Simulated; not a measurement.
# BS (doublet): the correlation ladder at distance B1–S2 = 1.608 Å, 6-31G, part 2 of 2

Gaussian basis; 6-31G, core rule «outside noble gas», up to 6 orbitals frozen. Earlier steps stand in the parts before.

## 14. CASSCF and MRCISD+Q, 9 electrons in 8 orbitals

Contents of in.yaml:

```yaml
crystal:
  periodic: [false, false, false]
  atoms:
    - {symbol: B, position_ang: [0.000000, 0.000000, 0.000000]}
    - {symbol: S, position_ang: [0.000000, 0.000000, 1.607700]}
basis:
  gaussian: {orbitals: 6-31G}
magnetization: {spin_polarized: false, initial_magnetization: 1}
correlation: {method: fic_mrcisd_q, electrons: outside_noble_gas, active_space: {window: {electrons: 9, orbitals: 8}, shells: [{species: B, l: s, shell: 2}, {species: B, l: p, shell: 2}, {species: S, l: s, shell: 3}, {species: S, l: p, shell: 3}]}}
```

Started as:

```bash
$ dft run in.yaml --threads 1 --pin off --events-out ev --progress --plain --max-ram 2393MiB
```

The log of the run (excerpt; [...] marks lines left out):

```text
Functional definition: HF
  name "HF"
  cite "Fock, Z. Phys. 61, 126 (1930) doi:10.1007/BF01340294"
  parent pbe
[...]
446 factors; integrals over basis functions are off by at most 4.1e-8 eV
[...]
mean field -11485.98668166 eV, -422.1022250698 hartree, gradient 2.2e-6 eV, S^2 0.750000; 3 other end points of the search recorded, 0 dependent functions left out
reference -11485.98668166 eV, -422.1022250698 hartree; 11, 10 occupied and 11, 12 virtual orbitals, 446 factors
state -11488.32579017 eV, -422.1881857220 hartree
contracted CI cycle   1: correlation 0.00000000 eV, 0.0000000000 hartree, residual 6.55e0 eV
contracted CI cycle   2: correlation -0.88737715 eV, -0.0326105089 hartree, residual 1.27e0 eV
contracted CI cycle   3: correlation -0.92041431 eV, -0.0338246021 hartree, residual 2.69e-1 eV
contracted CI cycle   4: correlation -0.92189716 eV, -0.0338790959 hartree, residual 6.22e-2 eV
contracted CI cycle   5: correlation -0.92196897 eV, -0.0338817349 hartree, residual 1.48e-2 eV
contracted CI cycle   6: correlation -0.92197275 eV, -0.0338818735 hartree, residual 3.22e-3 eV
contracted CI cycle   7: correlation -0.92197292 eV, -0.0338818800 hartree, residual 6.79e-4 eV
state -11488.32579017 eV, -422.1881857220 hartree; corrected -11489.26779664 eV, -422.2228038212 hartree
Total energy: -11489.26779664 eV, -422.2228038212 hartree
Checks for a lower state left out: starts, orbital_swaps
```

Run time: 2.3 s. Hardware: 1 thread of Arm Neoverse V2, shared host.

From the report: 1,000 determinants; active occupations 2.00, 1.97, 1.93, 1.93, 1.00, 0.07, 0.07, 0.02.

## 15. CASSCF and NEVPT2, 9 electrons in 8 orbitals

Contents of in.yaml:

```yaml
crystal:
  periodic: [false, false, false]
  atoms:
    - {symbol: B, position_ang: [0.000000, 0.000000, 0.000000]}
    - {symbol: S, position_ang: [0.000000, 0.000000, 1.607700]}
basis:
  gaussian: {orbitals: 6-31G}
magnetization: {spin_polarized: false, initial_magnetization: 1}
correlation: {method: sc_nevpt2, electrons: outside_noble_gas, active_space: {window: {electrons: 9, orbitals: 8}, shells: [{species: B, l: s, shell: 2}, {species: B, l: p, shell: 2}, {species: S, l: s, shell: 3}, {species: S, l: p, shell: 3}]}}
```

The command is unchanged.

The log of the run:

```text
Functional definition: HF
  name "HF"
  cite "Fock, Z. Phys. 61, 126 (1930) doi:10.1007/BF01340294"
  parent pbe
  exchange = exact_x
  correlation = 0
446 factors; integrals over basis functions are off by at most 4.1e-8 eV
mean field evaluation 1: about -11484.1139 eV, gradient 1.6e1 eV
mean field evaluation 2: about -11484.1888 eV, gradient 1.6e1 eV
mean field evaluation 4: about -11485.8641 eV, gradient 2.7e0 eV
mean field evaluation 8: about -11485.9859 eV, gradient 2.8e-1 eV
mean field evaluation 16: about -11481.0328 eV, gradient 2.4e1 eV
mean field evaluation 32: about -11485.4786 eV, gradient 8.6e0 eV
mean field -11485.98668166 eV, -422.1022250698 hartree, gradient 2.2e-6 eV, S^2 0.750000; 3 other end points of the search recorded, 0 dependent functions left out
reference -11485.98668166 eV, -422.1022250698 hartree; 11, 10 occupied and 11, 12 virtual orbitals, 446 factors
state -11488.32579017 eV, -422.1881857220 hartree
state -11488.32579017 eV, -422.1881857220 hartree; corrected -11488.99939504 eV, -422.2129402443 hartree
Total energy: -11488.99939504 eV, -422.2129402443 hartree
Checks for a lower state left out: starts, orbital_swaps
```

Run time: 1.7 s. Hardware: 1 thread of Arm Neoverse V2, shared host.

From the report: 1,000 determinants; active occupations 2.00, 1.97, 1.93, 1.93, 1.00, 0.07, 0.07, 0.02.

## 16. Full CI

Contents of in.yaml:

```yaml
crystal:
  periodic: [false, false, false]
  atoms:
    - {symbol: B, position_ang: [0.000000, 0.000000, 0.000000]}
    - {symbol: S, position_ang: [0.000000, 0.000000, 1.607700]}
basis:
  gaussian: {orbitals: 6-31G}
magnetization: {spin_polarized: false, initial_magnetization: 1}
correlation: {method: fci, electrons: outside_noble_gas}
```

The command is unchanged.

The log of the run (excerpt; [...] marks lines left out):

```text
Functional definition: HF
  name "HF"
  cite "Fock, Z. Phys. 61, 126 (1930) doi:10.1007/BF01340294"
  parent pbe
[...]
446 factors; integrals over basis functions are off by at most 4.1e-8 eV
[...]
mean field -11485.98668166 eV, -422.1022250698 hartree, gradient 2.2e-6 eV, S^2 0.750000; 3 other end points of the search recorded, 0 dependent functions left out
[...]
determinant -11485.98668166 eV, -422.1022250698 hartree, with singles and doubles -11489.08005599 eV, -422.2159044795 hartree
determinant -11483.48119052 eV, -422.0101499684 hartree, with singles and doubles -11486.11704778 eV, -422.1070159363 hartree
6 core orbitals not correlated: weight in the atoms' cores, before any rotation towards them, 1.000 or more for the frozen orbitals, at most 0.000 for the correlated occupied ones
reference -11485.98668166 eV, -422.1022250698 hartree; 5, 4 occupied and 11, 12 virtual orbitals, 446 factors
state -11489.27322160 eV, -422.2230031845 hartree
Total energy: -11489.27322160 eV, -422.2230031845 hartree
```

It took 15 s on 1 thread of Arm Neoverse V2, shared host; peak memory 0.27 GiB.

From the report: 1,989,600 determinants, symmetry A1.

## 17. How many determinants matter

Natural occupations of the FCI state about the gap (report; correlated orbitals 1 to 10): 1.988, 1.957, 1.925, 1.925, 0.999, 0.074, 0.074, 0.024, 0.009, 0.007. The count of effectively unpaired electrons, Σ n²(2 − n)², is 1.09; a single determinant of this spin has 1.

## 18. All levels against the top one

The yardstick is full CI for this spin, exact in this basis with these frozen cores. Rows without a time come out of other runs: HF, MP2 and CCSD of CCSD(T), CCSDT of CCSDT(Q), CASSCF and MRCISD of the multireference runs.

Differences are taken before rounding.

```csv
method,energy from the lowest RHF (meV),from FCI (meV),time
RHF,0.0,+3286.7,
UHF,-150.1,+3136.5,
RMP2,-2733.7,+553.0,
UMP2,-2723.9,+562.8,
CISD,-2952.7,+334.0,0.48 s
RCCSD,-3096.7,+190.0,
UCCSD,-3099.5,+187.1,
RCCSD(T),-3258.5,+28.1,0.51 s
UCCSD(T),-3244.9,+41.8,0.6 s
BCCD(T),-3256.6,+30.0,0.6 s
RCCSDT,-3294.0,-7.3,
UCCSDT,-3292.7,-6.0,
CISDTQ,-3267.0,+19.7,2.3 s
RCCSDT(Q),-3280.8,+5.9,3 s
UCCSDT(Q),-3291.3,-4.6,3 s
RCCSDTQ,-3288.4,-1.7,22 s
UCCSDTQ,-3288.0,-1.3,25 s
CASSCF pair,-459.9,+2826.8,
NEVPT2 pair,-2822.2,+464.5,0.42 s
MRCISD pair,-3011.0,+275.6,
MRCISD+Q pair,-3234.5,+52.2,0.63 s
CASSCF valence,-2339.2,+947.4,
NEVPT2 valence,-3012.9,+273.8,1.7 s
MRCISD valence,-3261.2,+25.5,
MRCISD+Q valence,-3281.3,+5.4,2.3 s
FCI,-3286.7,0,15 s
```

Among the levels timed on like hardware and quicker than the yardstick, those that no quicker one beats, quickest first: NEVPT2 pair (0.42 s, +464.5 meV); CISD (0.48 s, +334.0 meV); RCCSD(T) (0.51 s, +28.1 meV); CISDTQ (2.3 s, +19.7 meV); MRCISD+Q valence (2.3 s, +5.4 meV); UCCSDT(Q) (3 s, -4.6 meV).

## 19. Results

This closing draws on all 2 parts.

| quantity | value |
| --- | --- |
| FCI below the RHF energy | -3.2867 eV |
| RMP2 from FCI | +553.0 meV |
| UMP2 from FCI | +562.8 meV |
| RCCSD from FCI | +190.0 meV |
| RCCSD(T) from FCI | +28.1 meV |
| UCCSD(T) from FCI | +41.8 meV |
| RCCSDT(Q) from FCI | +5.9 meV |
| UCCSDT(Q) from FCI | -4.6 meV |
| NEVPT2 pair from FCI | +464.5 meV |
| MRCISD+Q pair from FCI | +52.2 meV |
| NEVPT2 valence from FCI | +273.8 meV |
| levels within 1 kcal/mol (43 meV) | RCCSD(T), UCCSD(T), BCCD(T), RCCSDT, UCCSDT, CISDTQ, RCCSDT(Q), UCCSDT(Q), RCCSDTQ, UCCSDTQ, MRCISD valence, MRCISD+Q valence |
| T1 diagnostic | 0.042 |
| effectively unpaired electrons | 1.09 |

In words: RCCSD(T) lands +28.1 meV from the yardstick (0.9 % of the correlation energy). RCCSDT, UCCSDT, UCCSDT(Q) fall below full CI: unrestricted runs freeze a spin-polarised core, another one than full CI's, and coupled cluster isn't variational. The occupations are near whole numbers, but T1 = 0.042 shows that the orbitals relax strongly. Of the multireference levels listed MRCISD+Q valence comes nearest in total energy (+5.4 meV), which doesn't show that its space is the better one. These misses are within one basis, not against nature; the frozen cores of restricted and unrestricted runs differ, which can shift their rows.

For cost: UCCSDT(Q) gets within 4.6 meV in 3 s, where FCI took 15 s; the quickest level in the cost chart, NEVPT2 pair, takes 0.42 s and misses by 464.5 meV.
